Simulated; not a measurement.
With plane-wave PAW LDA, LaAlO3 in the trigonal phase (R-3c; La on 6a, Al on 6b, O on 18e) relaxes to a = 5.302 Å, c = 12.934 Å. Al has 6 nearest neighbours from 1.88 Å (octahedral). Against the elements it lies at -3.54 eV/atom, with no fitted shifts.

The Kohn–Sham gap is 3.89 eV (smallest direct gap 3.90 eV). The valence maximum lies at F and the conduction minimum at Γ.

The bulk modulus is 210 GPa. Perturbation theory gives ε∞ = 4.78 (xx = yy), 4.72 (zz). Letting the ions move raises it to ε0 = 24.6 (xx = yy), 27.9 (zz). Born charges are La +4.42, Al +2.93, O -2.45 e. The phonon dispersion is unstable, down to 20i cm⁻¹. Without the LO–TO term the highest mode at Γ lies at 776 cm^-1.

Measured, for comparison: a (Å) 5.360 [0 K or low temperature; 4 K; as given in arXiv:2109.13345] against 5.302; c (Å) 13.086 [0 K or low temperature; 4 K; as given in arXiv:2109.13345] against 12.934; ε∞ 4.00 [temperature not stated; as given in Jiangang He, Cesare Franchini, Journal of Physics Condensed Matter (2017), arXiv:1706.08159] against 4.76. The calculation is for a static lattice.

The cell was relaxed with LDA under the symmetry of its start; phonons on a q-mesh show weakly imaginary modes. The references are the lowest solids computed at this level, not always the standard phases (solids in place of the gases). Spin–orbit coupling is left out wherever it is not named.

Potentials: the later of the program's two PAW sets.
